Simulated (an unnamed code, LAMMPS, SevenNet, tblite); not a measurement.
# Cohesive energy of rock-salt RbCl: levels of theory against measurement

Reference value: 3.32 eV/atom (measured, zero-point energy (Debye) added; as tabulated in Doll and Stoll (1998), arXiv:cond-mat/9801031).

### Question
What do EIM, IPEA1-xTB, SevenNet-l3i5, LDA, BLYP, PBE, PBEsol, RPBE, PBEsol-D3(BJ), HSE06, LC-ωPBE, Hartree–Fock give, and how far is each from the reference?

### Answer

```json
[
 {"level (code)": "EIM (LAMMPS)", "value (eV/atom)": "3.29", "cell (Å³/atom)": "35.41", "error (eV/atom)": "-0.03"},
 {"level (code)": "IPEA1-xTB (tblite)", "value (eV/atom)": "4.86", "cell (Å³/atom)": "28.51", "error (eV/atom)": "+1.54"},
 {"level (code)": "SevenNet-l3i5", "value (eV/atom)": "2.54", "cell (Å³/atom)": "37.38", "error (eV/atom)": "-0.78"},
 {"level (code)": "LDA (unnamed code)", "value (eV/atom)": "3.47", "cell (Å³/atom)": "32.42", "error (eV/atom)": "+0.15"},
 {"level (code)": "BLYP (unnamed code)", "value (eV/atom)": "2.91", "cell (Å³/atom)": "39.47", "error (eV/atom)": "-0.41"},
 {"level (code)": "PBE (unnamed code)", "value (eV/atom)": "3.09", "cell (Å³/atom)": "37.58", "error (eV/atom)": "-0.23"},
 {"level (code)": "PBEsol (unnamed code)", "value (eV/atom)": "3.21", "cell (Å³/atom)": "35.02", "error (eV/atom)": "-0.11"},
 {"level (code)": "RPBE (unnamed code)", "value (eV/atom)": "2.95", "cell (Å³/atom)": "41.34", "error (eV/atom)": "-0.37"},
 {"level (code)": "PBEsol-D3(BJ) (unnamed code)", "value (eV/atom)": "3.40", "cell (Å³/atom)": "33.14", "error (eV/atom)": "+0.08"},
 {"level (code)": "HSE06 (unnamed code)", "value (eV/atom)": "3.10", "cell (Å³/atom)": "36.92", "error (eV/atom)": "-0.22"},
 {"level (code)": "LC-ωPBE (unnamed code)", "value (eV/atom)": "3.16", "cell (Å³/atom)": "36.71", "error (eV/atom)": "-0.16"},
 {"level (code)": "Hartree–Fock (unnamed code)", "value (eV/atom)": "2.55", "cell (Å³/atom)": "40.73", "error (eV/atom)": "-0.77"}
]
```

Leaving aside IPEA1-xTB (doubt noted below), SevenNet-l3i5 (doubt noted below): Once the reference is moved by up to 0.03 eV/atom (a margin picked here for doubts on the reference and the settings) and values within 0.03 eV/atom count as equal, the nearest can be EIM (-0.03 eV/atom) or PBEsol-D3(BJ) (+0.08 eV/atom). Among them Hartree–Fock (-0.77 eV/atom) misses by most. Within 0.3 eV/atom: EIM, LDA, PBE, PBEsol, PBEsol-D3(BJ), HSE06, LC-ωPBE.

Free atoms are spin-polarised, in the lowest state found; at levels without +SOC their spin–orbit coupling is left out.  IPEA1-xTB: the free atoms are run in the same model without spin. IPEA1-xTB: this parameter set was refitted to ionisation energies, not structures. IPEA1-xTB: the run uses a supercell at the zone centre in place of a k mesh. SevenNet-l3i5: free atoms can lie outside what these potentials were trained on. BLYP, RPBE, Hartree–Fock: the cell is over a tenth larger than the published one: the level's own overestimate first of all, though another phase or state, or a fault of the published cell, is possible. Each level is taken at its own relaxed cell. Cutoffs and k meshes differ between the levels. The unnamed code's density-functional and Hartree–Fock values are scalar-relativistic unless marked +SOC, with PAW data made under PBE.

Empirical potentials (EIM) are fitted to chosen data: where that held the value shown, agreement is built in, and what lay outside the fit can be far off. Machine-learned potentials (SevenNet-l3i5) are trained on DFT data: a solid inside that data is no test of them.

Differences are worked out from the printed values.

The unnamed code is a first-principles code.
